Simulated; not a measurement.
# C₃H₂FN: one molecule under many settings, part 2 of 2

Gaussian basis; the settings change from run to run.

## (7) HSE06/aug-cc-pVDZ

Options: D4 dispersion.

Contents of in.yaml:

```yaml
crystal:
  periodic: [false, false, false]
  atoms:
    - {symbol: N, position_ang: [0.665395, -2.097739, 1.283870]}
    - {symbol: C, position_ang: [0.379941, -1.053534, 0.889784]}
    - {symbol: C, position_ang: [0.031150, 0.238778, 0.427198]}
    - {symbol: C, position_ang: [-0.232854, 0.449876, -0.856779]}
    - {symbol: F, position_ang: [-0.558949, 1.650018, -1.300070]}
    - {symbol: H, position_ang: [-0.015336, 1.050514, 1.143858]}
    - {symbol: H, position_ang: [-0.208146, -0.305912, -1.633561]}
basis:
  gaussian: {orbitals: aug-cc-pVDZ}
hamiltonian: {xc: {name: HSE06}, dispersion: d4}
output: {forces: true}
```

Launch:

```bash
$ dft run in.yaml --threads 2 --pin off --events-out ev --progress --plain --max-ram 4352MiB
```

The log of the run, cut to the lines that bear on the results:

```text
Functional definition: HSE06
  name "HSE06"
  cite "Heyd, Scuseria & Ernzerhof, J. Chem. Phys. 118, 8207 (2003) doi:10.1063/1.1564060"
  cite "Krukau, Vydrov, Izmaylov & Scuseria, J. Chem. Phys. 125, 224106 (2006) doi:10.1063/1.2404663"
  cite "Heyd & Scuseria, J. Chem. Phys. 120, 7274 (2004) doi:10.1063/1.1668634"
  cite "Ernzerhof & Perdew, J. Chem. Phys. 109, 3313 (1998) doi:10.1063/1.476928"
  cite "Perdew, Burke & Ernzerhof, Phys. Rev. Lett. 77, 3865 (1996) doi:10.1103/PhysRevLett.77.3865"
  parent pbe
[...]
  # The whole range is PBE's own exchange, as in plane waves. The composition of these papers is wPBEh.
[...]
1325 factors; integrals over basis functions are off by at most 8.9e-4 eV
197 factors; integrals over basis functions are off by at most 5.0e-7 eV
[...]
mean field -7341.35242103 eV, -269.7897253254 hartree, gradient 6.1e-5 eV, S^2 0.000000; 0 other end points of the search recorded, 0 dependent functions left out
[...]
reference -7341.35248945 eV, -269.7897278397 hartree; 18, 18 occupied and 115, 115 virtual orbitals, 1325 factors
Total energy: -7341.43808463 eV, -269.7928734049 hartree
Atom 0 at     0.665395    -2.097739     1.283870 Å, force     0.324215    -1.180749     0.455517 eV/Å
Atom 1 at     0.379941    -1.053534     0.889784 Å, force    -0.259537     0.943936    -0.367054 eV/Å
Atom 2 at     0.031150     0.238778     0.427198 Å, force     0.048330    -0.021148     0.258782 eV/Å
Atom 3 at    -0.232854     0.449876    -0.856779 Å, force     0.012495    -0.193147    -0.169143 eV/Å
Atom 4 at    -0.558949     1.650018    -1.300070 Å, force    -0.117927     0.431109    -0.161449 eV/Å
Atom 5 at    -0.015336     1.050514     1.143858 Å, force    -0.008887     0.176309     0.163233 eV/Å
Atom 6 at    -0.208146    -0.305912    -1.633561 Å, force     0.001310    -0.156310    -0.179887 eV/Å
Dipole moment:    -0.157161     0.504061    -0.303502 e Å
```

Wall time 1.3 s (2 threads of AMD EPYC 9R45, shared host); peak memory 0.38 GiB.

Largest force 1.306 eV/Å, dipole 2.93 D.

## (8) SVWN5/def2-mTZVPP

This run has unrestricted orbitals, atoms shaken by 0.08 Å.

Contents of in.yaml:

```yaml
crystal:
  periodic: [false, false, false]
  atoms:
    - {symbol: N, position_ang: [0.742715, -2.130995, 1.383242]}
    - {symbol: C, position_ang: [0.312609, -1.142864, 0.870753]}
    - {symbol: C, position_ang: [0.144348, 0.332892, 0.454556]}
    - {symbol: C, position_ang: [-0.345484, 0.473594, -0.904447]}
    - {symbol: F, position_ang: [-0.423295, 1.507157, -1.290408]}
    - {symbol: H, position_ang: [-0.003078, 0.886692, 1.163112]}
    - {symbol: H, position_ang: [-0.209628, -0.280695, -1.675069]}
basis:
  gaussian: {orbitals: def2-mTZVPP}
magnetization: {spin_polarized: true, initial_magnetization: 0}
hamiltonian: {xc: {name: SVWN5}}
output: {forces: true}
```

Launched as before.

The log of the run, cut to the lines that bear on the results:

```text
Functional definition: SVWN5
  name "SVWN5"
  cite "Dirac, Proc. Camb. Phil. Soc. 26, 376 (1930) doi:10.1017/S0305004100016108"
  cite "Slater, Phys. Rev. 81, 385 (1951) doi:10.1103/PhysRev.81.385"
  cite "Vosko, Wilk & Nusair, Can. J. Phys. 58, 1200 (1980) doi:10.1139/p80-159"
[...]
974 factors; their error is unknown
[...]
mean field -7290.19787965 eV, -267.9098306034 hartree, gradient 1.8e-5 eV, S^2 0.000000; 0 other end points of the search recorded, 0 dependent functions left out
[...]
reference -7290.19790653 eV, -267.9098315914 hartree; 18, 18 occupied and 97, 97 virtual orbitals, 974 factors
Total energy: -7290.19790653 eV, -267.9098315914 hartree
Atom 0 at     0.742715    -2.130995     1.383242 Å, force    -1.536378     2.422530    -1.599552 eV/Å
Atom 1 at     0.312609    -1.142864     0.870753 Å, force     1.669912     0.903134     1.015270 eV/Å
Atom 2 at     0.144348     0.332892     0.454556 Å, force    -0.562629   -11.673460   -10.559948 eV/Å
Atom 3 at    -0.345484     0.473594    -0.904447 Å, force     4.832255   -15.378026    10.467931 eV/Å
Atom 4 at    -0.423295     1.507157    -1.290408 Å, force    -2.616090    17.865822    -7.268516 eV/Å
Atom 5 at    -0.003078     0.886692     1.163112 Å, force    -1.419796     7.018207     7.951840 eV/Å
Atom 6 at    -0.209628    -0.280695    -1.675069 Å, force    -0.367274    -1.158207    -0.007025 eV/Å
Dipole moment:    -0.315229     0.774080    -0.581214 e Å
```

Wall time 0.5 s (2 threads of AMD EPYC 9R45, shared host); peak memory 0.38 GiB.

Largest force 19.464 eV/Å, dipole 4.89 D, ⟨S²⟩ 0.000.

## (9) HSE06/def2-SVPD

This run has D3(BJ) with three-body dispersion.

Contents of in.yaml:

```yaml
crystal:
  periodic: [false, false, false]
  atoms:
    - {symbol: N, position_ang: [0.665395, -2.097739, 1.283870]}
    - {symbol: C, position_ang: [0.379941, -1.053534, 0.889784]}
    - {symbol: C, position_ang: [0.031150, 0.238778, 0.427198]}
    - {symbol: C, position_ang: [-0.232854, 0.449876, -0.856779]}
    - {symbol: F, position_ang: [-0.558949, 1.650018, -1.300070]}
    - {symbol: H, position_ang: [-0.015336, 1.050514, 1.143858]}
    - {symbol: H, position_ang: [-0.208146, -0.305912, -1.633561]}
basis:
  gaussian: {orbitals: def2-SVPD}
hamiltonian: {xc: {name: HSE06}, dispersion: d3bjatm}
```

Launched as before.

The log of the run, cut to the lines that bear on the results:

```text
Functional definition: HSE06
  name "HSE06"
  cite "Heyd, Scuseria & Ernzerhof, J. Chem. Phys. 118, 8207 (2003) doi:10.1063/1.1564060"
  cite "Krukau, Vydrov, Izmaylov & Scuseria, J. Chem. Phys. 125, 224106 (2006) doi:10.1063/1.2404663"
  cite "Heyd & Scuseria, J. Chem. Phys. 120, 7274 (2004) doi:10.1063/1.1668634"
  cite "Ernzerhof & Perdew, J. Chem. Phys. 109, 3313 (1998) doi:10.1063/1.476928"
  cite "Perdew, Burke & Ernzerhof, Phys. Rev. Lett. 77, 3865 (1996) doi:10.1103/PhysRevLett.77.3865"
  parent pbe
[...]
  # The whole range is PBE's own exchange, as in plane waves. The composition of these papers is wPBEh.
[...]
995 factors; their error is unknown
118 factors; integrals over basis functions are off by at most 5.5e-7 eV
[...]
mean field -7335.25789221 eV, -269.5657555222 hartree, gradient 4.5e-5 eV, S^2 0.000000; 0 other end points of the search recorded, 0 dependent functions left out
reference -7335.25793374 eV, -269.5657570487 hartree; 18, 18 occupied and 101, 101 virtual orbitals, 995 factors
Total energy: -7335.33241898 eV, -269.5684943307 hartree
```

Run time: 0.6 s. Hardware: 2 threads of AMD EPYC 9R45, shared host; peak memory 0.38 GiB.

## (10) PBE0-DH/ANO-RCC-VTZP

Options: atoms shaken by 0.15 Å, density fitting with cc-pVTZ-jkfit, high accuracy.

Contents of in.yaml:

```yaml
crystal:
  periodic: [false, false, false]
  atoms:
    - {symbol: N, position_ang: [0.479666, -2.185254, 1.265195]}
    - {symbol: C, position_ang: [0.328770, -1.263840, 0.569753]}
    - {symbol: C, position_ang: [0.053932, 0.252028, 0.324190]}
    - {symbol: C, position_ang: [-0.482262, 0.740890, -0.757681]}
    - {symbol: F, position_ang: [-0.620992, 1.383286, -1.250402]}
    - {symbol: H, position_ang: [-0.141361, 0.932135, 1.388047]}
    - {symbol: H, position_ang: [-0.189751, -0.357500, -1.567506]}
basis:
  gaussian: {orbitals: ANO-RCC-VTZP, fitting: {mean_field: cc-pVTZ-jkfit}}
hamiltonian: {xc: {name: PBE0-DH}}
accuracy: high
output: {forces: true}
```

The command is unchanged.

The log of the run, cut to the lines that bear on the results:

```text
Functional definition: PBE0-DH
  name "PBE0-DH"
  cite "Brémond & Adamo, J. Chem. Phys. 135, 024106 (2011) doi:10.1063/1.3604569"
  cite "Perdew, Burke & Ernzerhof, Phys. Rev. Lett. 77, 3865 (1996) doi:10.1103/PhysRevLett.77.3865"
[...]
455 factors; integrals over basis functions are off by at most 4.1e-1 eV
[...]
mean field -7323.07441650 eV, -269.1180210482 hartree, gradient 8.1e-8 eV, S^2 0.000000; 0 other end points of the search recorded, 0 dependent functions left out
5 core orbitals not correlated: weight in the atoms' cores, before any rotation towards them, 1.000 or more for the frozen orbitals, at most 0.000 for the correlated occupied ones
reference -7323.07441934 eV, -269.1180211527 hartree; 13, 13 occupied and 160, 160 virtual orbitals, 455 factors
second order -29.72008095 eV of doubles, -0.00000000 eV of singles
[...]
Total energy: -7326.78942946 eV, -269.2545452564 hartree
Relativity: scalar
Atom 0 at     0.479666    -2.185254     1.265195 Å, force     0.094121     0.580650    -1.449602 eV/Å
Atom 1 at     0.328770    -1.263840     0.569753 Å, force    -1.178904     3.577383     1.390857 eV/Å
Atom 2 at     0.053932     0.252028     0.324190 Å, force    -0.056998    -1.075246     7.595185 eV/Å
Atom 3 at    -0.482262     0.740890    -0.757681 Å, force    25.632429  -108.190202    71.005464 eV/Å
Atom 4 at    -0.620992     1.383286    -1.250402 Å, force   -24.610347   106.618351   -76.610244 eV/Å
Atom 5 at    -0.141361     0.932135     1.388047 Å, force     1.063035    -2.160535    -2.778377 eV/Å
Atom 6 at    -0.189751    -0.357500    -1.567506 Å, force    -0.943336     0.649599     0.846717 eV/Å
Dipole moment:    -0.439734     1.281648    -0.596119 e Å
```

Wall time 8.5 s (2 threads of AMD EPYC 9R45, shared host); peak memory 0.43 GiB.

Largest force 133.575 eV/Å, dipole 7.11 D.

## (11) The runs in one table

| level | charge | multiplicity | geometry | functions | energy (eV) | time |
| --- | --- | --- | --- | --- | --- | --- |
| B97/def2-TZVPP | 0 | 1 | relaxed | 183 | -7349.414 | 9.5 s |
| revPBE/aug-cc-pVTZ | 0 | 1 | relaxed | 276 | -7350.029 | 1.6 s |
| PBE0-DH/6-31G | 0 | 3 | shaken | 49 | -7332.815 | 1.2 s |
| RPBE/def2-TZVPP | 0 | 3 | shaken, point charge | 183 | -7345.460 | 1.9 s |
| SPW92/6-31++G** | 0 | 1 | relaxed | 107 | -7290.930 | 0.55 s |
| HSE06/aug-cc-pVDZ | 0 | 1 | relaxed | 133 | -7341.438 | 1.3 s |
| SVWN5/def2-mTZVPP | 0 | 1 | shaken | 115 | -7290.198 | 0.5 s |
| HSE06/def2-SVPD | 0 | 1 | relaxed | 119 | -7335.332 | 0.6 s |
| PBE0-DH/ANO-RCC-VTZP | 0 | 1 | shaken | 178 | -7326.789 | 8.5 s |

## (12) Summary of results

This closing draws on all 2 parts.

```
                                         quantity                     value
                                             runs                         9
                                         quickest  SVWN5/def2-mTZVPP, 0.5 s
                                          slowest     B97/def2-TZVPP, 9.5 s
spread of total energies, same state and geometry                   59.1 eV
                  dipole, same state and geometry            2.93 to 2.99 D
```

What this shows: Run time spans a factor of 19, from SVWN5/def2-mTZVPP to B97/def2-TZVPP. The jobs differ in tasks and options as well as level. The totals spread over 59 eV; they can't be compared across methods or bases. At the PBE0-D4/def2-TZVP geometry and in the same state, runs without warnings or point charges leave forces up to 2.55 eV/Å (SPW92/6-31++G**), against 133.6 eV/Å where the atoms were moved. At that geometry and state the dipole changes by 2 % between the lowest and highest value.
